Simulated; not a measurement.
Rock-salt CaTe, treated with PBEsol-D3(BJ) (PAW).

Numerical settings: plane-wave cutoff 520 eV, 10×10×10 k mesh, Fermi–Dirac smearing 0.01 eV, scalar-relativistic PAW data made under PBE.

Pressure at four volumes; x = ln(V/29.664 Å³). One pressure is withheld.

```json
[
 {"V (Å³/atom)": "27.884", "x": "-0.0619", "P (GPa)": "3.12"},
 {"V (Å³/atom)": "29.664", "x": "0.0000", "P (GPa)": "-0.02"},
 {"V (Å³/atom)": "30.851", "x": "0.0392", "P (GPa)": "-1.63"},
 {"V (Å³/atom)": "31.444", "x": "0.0583", "P (GPa)": "?"}
]
```

Question: Pass a parabola P(x) through the three rows shown, estimate the bulk modulus and its pressure derivative near zero pressure, and predict the withheld pressure.

Answer: Slopes between the rows: (-0.02 − (3.12))/(0.0000 − (-0.0619)) = -50.73 and (-1.63 − (-0.02))/(0.0392 − (0.0000)) = -41.07 GPa. Their difference over the span 0.1011 is c = 9.66/0.1011 = 95.5 GPa, so P(x) = 3.12 + (-50.73)(x − (-0.0619)) + 95.5 (x − (-0.0619))(x − (0.0000)). At the middle row B = −dP/dx = −[-50.73 + 95.5 × 0.0619] = 44.8 GPa, and B′ = dB/dP = 2c/B = 4.3. At x = 0.0583 the parabola gives -2.31 GPa; the run gives -2.33 GPa. The Birch–Murnaghan fit to the energies at all volumes has B0 = 44.7 GPa and B′ = 4.1.

Measured, for comparison: bulk modulus 41.8 GPa (temperature not stated, not corrected to a static lattice; as tabulated in Roshan et al. (2021), arXiv:2110.13857). Computed (rounded) less measured: bulk modulus +7 %. A static lattice is as a rule a little smaller and stiffer than an uncorrected measurement, which narrows the difference in the bulk modulus and would widen misses of the other sign.

Spin–orbit coupling is not included.
